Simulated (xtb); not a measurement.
xtb input (GFN1-xTB) for NH with no unpaired electrons set, so the two π electrons are spread evenly over both π orbitals and both spins (the ground state of NH is a triplet):

```bash
xtb mol.xyz --gfn 1 --sp --chrg 0 --uhf 0
```
mol.xyz:
```
2

N     -0.00000000    -0.00000000    -0.12998002
H      0.00000000     0.00000000     0.90986017
```

Output:

```
-----------------------------------------------------------
     |                   =====================                   |
     |                           x T B                           |
     |                   =====================                   |
     |                         S. Grimme                         |
     |          Mulliken Center for Theoretical Chemistry        |
     |                    University of Bonn                     |
      -----------------------------------------------------------

   xtb is free software: you can redistribute it and/or modify it under
   the terms of the GNU Lesser General Public License as published by
   the Free Software Foundation, either version 3 of the License, or
   (at your option) any later version.

   xtb is distributed in the hope that it will be useful,
   but WITHOUT ANY WARRANTY; without even the implied warranty of
   MERCHANTABILITY or FITNESS FOR A PARTICULAR PURPOSE.  See the
   GNU Lesser General Public License for more details.

   Cite this work as:
   * C. Bannwarth, E. Caldeweyher, S. Ehlert, A. Hansen, P. Pracht,
     J. Seibert, S. Spicher, S. Grimme, WIREs Comput. Mol. Sci., 2020, 11,
     e01493. DOI: 10.1002/wcms.1493

   for GFN2-xTB:
   * C. Bannwarth, S. Ehlert and S. Grimme., J. Chem. Theory Comput., 2019,
     15, 1652-1671. DOI: 10.1021/acs.jctc.8b01176
   for GFN1-xTB:
   * S. Grimme, C. Bannwarth, P. Shushkov, J. Chem. Theory Comput., 2017,
     13, 1989-2009. DOI: 10.1021/acs.jctc.7b00118
   for GFN0-xTB:
   * P. Pracht, E. Caldeweyher, S. Ehlert, S. Grimme, ChemRxiv, 2019, preprint.
     DOI: 10.26434/chemrxiv.8326202.v1
   for GFN-FF:
   * S. Spicher and S. Grimme, Angew. Chem. Int. Ed., 2020, 59, 15665-15673.
     DOI: 10.1002/anie.202004239

   for ALPB and GBSA implicit solvation:
   * S. Ehlert, M. Stahn, S. Spicher, S. Grimme, J. Chem. Theory Comput.,
     2021, 17, 4250-4261. DOI: 10.1021/acs.jctc.1c00471

   for ddCOSMO and CPCM-X implicit solvation:
   * M. Stahn, S. Ehlert, S. Grimme, J. Phys. Chem. A,
     2023, XX, XXXX-XXXX. DOI: 10.1021/acs.jpca.3c04382

   for DFT-D4:
   * E. Caldeweyher, C. Bannwarth and S. Grimme, J. Chem. Phys., 2017,
     147, 034112. DOI: 10.1063/1.4993215
   * E. Caldeweyher, S. Ehlert, A. Hansen, H. Neugebauer, S. Spicher,
     C. Bannwarth and S. Grimme, J. Chem. Phys., 2019, 150, 154122.
     DOI: 10.1063/1.5090222
   * E. Caldeweyher, J.-M. Mewes, S. Ehlert and S. Grimme, Phys. Chem. Chem. Phys.
     2020, 22, 8499-8512. DOI: 10.1039/D0CP00502A

   for sTDA-xTB:
   * S. Grimme and C. Bannwarth, J. Chem. Phys., 2016, 145, 054103.
     DOI: 10.1063/1.4959605

   in the mass-spec context:
   * V. Asgeirsson, C. Bauer and S. Grimme, Chem. Sci., 2017, 8, 4879.
     DOI: 10.1039/c7sc00601b
   * J. Koopman and S. Grimme, ACS Omega 2019, 4, 12, 15120-15133.
     DOI: 10.1021/acsomega.9b02011

   for metadynamics refer to:
   * S. Grimme, J. Chem. Theory Comput., 2019, 155, 2847-2862
     DOI: 10.1021/acs.jctc.9b00143

   for SPH calculations refer to:
   * S. Spicher and S. Grimme, J. Chem. Theory Comput., 2021, 17, 1701-1714
     DOI: 10.1021/acs.jctc.0c01306

   for ONIOM refer to:
   * C. Plett, A. Katbashev, S. Ehlert, S. Grimme, M. Bursch,
     Phys. Chem. Chem. Phys., 2023, 25, 17860-17868. DOI: 10.1039/D3CP02178E

   for DIPRO refer to:
   * J. Kohn, N. Gildemeister, S. Grimme, D. Fazzi, A. Hansen,
     J. Chem. Phys., 2023, just accepted.

   for PTB refer to:
   * S. Grimme, M. Mueller, A. Hansen, J. Chem. Phys., 2023, 158, 124111.
     DOI: 10.1063/5.0137838

   with help from (in alphabetical order)
   P. Atkinson, C. Bannwarth, F. Bohle, G. Brandenburg, E. Caldeweyher
   M. Checinski, S. Dohm, S. Ehlert, S. Ehrlich, I. Gerasimov, C. Hölzer
   A. Katbashev, J. Kohn, J. Koopman, C. Lavigne, S. Lehtola, F. März, M. Müller,
   F. Musil, H. Neugebauer, J. Pisarek, C. Plett, P. Pracht, F. Pultar,
   J. Seibert, P. Shushkov, S. Spicher, M. Stahn, M. Steiner, T. Strunk,
   J. Stückrath, T. Rose, and J. Unsleber

   ID    Z sym.   atoms
    1    7 N      1
    2    1 H      2

           -------------------------------------------------
          |                Calculation Setup                |
           -------------------------------------------------

           -------------------------------------------------
          |                 G F N 1 - x T B                 |
           -------------------------------------------------

        Reference                      10.1021/acs.jctc.7b00118
      * Hamiltonian:
        H0-scaling (s, p, d)           1.850000    2.250000    2.000000
        zeta-weighting                 0.000000
      * Dispersion:
        s8                             2.400000
        a1                             0.630000
        a2                             5.000000
        s9                             0.000000
      * Repulsion:
        kExp                           1.500000
        rExp                           1.000000
      * Coulomb:
        alpha                          2.000000
        third order                    atomic
        anisotropic                    false
      * Halogen bond correction:
        rad-scale                      1.300000
        damping                        0.440000

          ...................................................
          :                      SETUP                      :
          :.................................................:
          :  # basis functions                   6          :
          :  # atomic orbitals                   6          :
          :  # shells                            4          :
          :  # electrons                         6          :
          :  # halogen bonds                     0          :
          :  max. iterations                   250          :
          :  Hamiltonian                  GFN1-xTB          :
          :  restarted?                      false          :
          :  GBSA solvation                  false          :
          :  PC potential                    false          :
          :  electronic temp.          300.0000000     K    :
          :  accuracy                    1.0000000          :
          :  -> integral cutoff          0.2500000E+02      :
          :  -> integral neglect         0.1000000E-07      :
          :  -> SCF convergence          0.1000000E-05 Eh   :
          :  -> wf. convergence          0.2000000E-04 e    :
          :  Broyden damping             0.4000000          :
          :  net charge                          0          :
          :  unpaired electrons                  0          :
          ...................................................

 iter      E             dE          RMSdq      gap      omega  full diag
   1     -3.5526257 -0.355263E+01  0.312E+00    0.00       0.0  T
   2     -3.5539713 -0.134557E-02  0.180E+00    0.00       1.0  T
   3     -3.5542079 -0.236613E-03  0.336E-01    0.00       1.0  T
   4     -3.5542319 -0.240144E-04  0.466E-03    0.00      15.2  T
   5     -3.5542319 -0.125352E-07  0.276E-05    0.00    2564.7  T
   6     -3.5542319 -0.180744E-12  0.113E-05    0.00    6276.8  T

   *** convergence criteria satisfied after 6 iterations ***

         #    Occupation            Energy/Eh            Energy/eV
      -------------------------------------------------------------
         1        2.0000           -0.7430862             -20.2204
         2        2.0000           -0.5231520             -14.2357
         3        1.0000           -0.4402882             -11.9809 (HOMO)
         4        1.0000           -0.4402882             -11.9809 (LUMO)
         5                         -0.1205551              -3.2805
         6                          0.2807725               7.6402
      -------------------------------------------------------------
                  HL-Gap            0.0000000 Eh            0.0000 eV
             Fermi-level           -0.4402882 Eh          -11.9809 eV

 SCC (total)                   0 d,  0 h,  0 min,  0.002 sec
 SCC setup                      ...        0 min,  0.000 sec (  8.323%)
 Dispersion                     ...        0 min,  0.000 sec (  3.277%)
 classical contributions        ...        0 min,  0.000 sec (  1.883%)
 integral evaluation            ...        0 min,  0.000 sec ( 10.172%)
 iterations                     ...        0 min,  0.001 sec ( 58.512%)
 molecular gradient             ...        0 min,  0.000 sec (  7.802%)
 printout                       ...        0 min,  0.000 sec (  9.083%)

         :::::::::::::::::::::::::::::::::::::::::::::::::::::
         ::                     SUMMARY                     ::
         :::::::::::::::::::::::::::::::::::::::::::::::::::::
         :: total energy              -3.539945291938 Eh    ::
         :: gradient norm              0.006720327377 Eh/a0 ::
         :: HOMO-LUMO gap              0.000000000000 eV    ::
         ::.................................................::
         :: SCC energy                -3.554231907679 Eh    ::
         :: -> electrostatic           0.006313854558 Eh    ::
         :: repulsion energy           0.014361878850 Eh    ::
         :: dispersion energy         -0.000075263109 Eh    ::
         :: halogen bond corr.         0.000000000000 Eh    ::
         :: add. restraining           0.000000000000 Eh    ::
         :: total charge              -0.000000000000 e     ::
         :::::::::::::::::::::::::::::::::::::::::::::::::::::

           -------------------------------------------------
          |                Property Printout                |
           -------------------------------------------------

    * Orbital Energies and Occupations

         #    Occupation            Energy/Eh            Energy/eV
      -------------------------------------------------------------
         1        2.0000           -0.7430862             -20.2204
         2        2.0000           -0.5231520             -14.2357
         3        1.0000           -0.4402882             -11.9809 (HOMO)
         4        1.0000           -0.4402882             -11.9809 (LUMO)
         5                         -0.1205551              -3.2805
         6                          0.2807725               7.6402
      -------------------------------------------------------------
                  HL-Gap            0.0000000 Eh            0.0000 eV
             Fermi-level           -0.4402882 Eh          -11.9809 eV

  Mulliken/CM5 charges         n(s)   n(p)   n(d)
     1N    -0.21570 -0.38620   1.791  3.424  0.000
     2H     0.21570  0.38620   0.784  0.000  0.000

Wiberg/Mayer (AO) data.
largest (>0.10) Wiberg bond orders for each atom

 ---------------------------------------------------------------------------
     #   Z sym  total        # sym  WBO       # sym  WBO       # sym  WBO
 ---------------------------------------------------------------------------
     1   7 N    0.974 --     2 H    0.974
     2   1 H    0.974 --     1 N    0.974
 ---------------------------------------------------------------------------

Topologies differ in total number of bonds
Writing topology from bond orders to xtbtopo.mol

 dipole moment from electron density (au)
     X       Y       Z
   0.0000   0.0000   0.8819  total (Debye):    2.241

           -------------------------------------------------
          | TOTAL ENERGY               -3.539945291938 Eh   |
          | GRADIENT NORM               0.006720327377 Eh/α |
          | HOMO-LUMO GAP               0.000000000000 eV   |
           -------------------------------------------------

------------------------------------------------------------------------
------------------------------------------------------------------------
 total:
Note: The following floating-point exceptions are signalling: IEEE_DENORMAL
normal termination of xtb
 SCF:
```
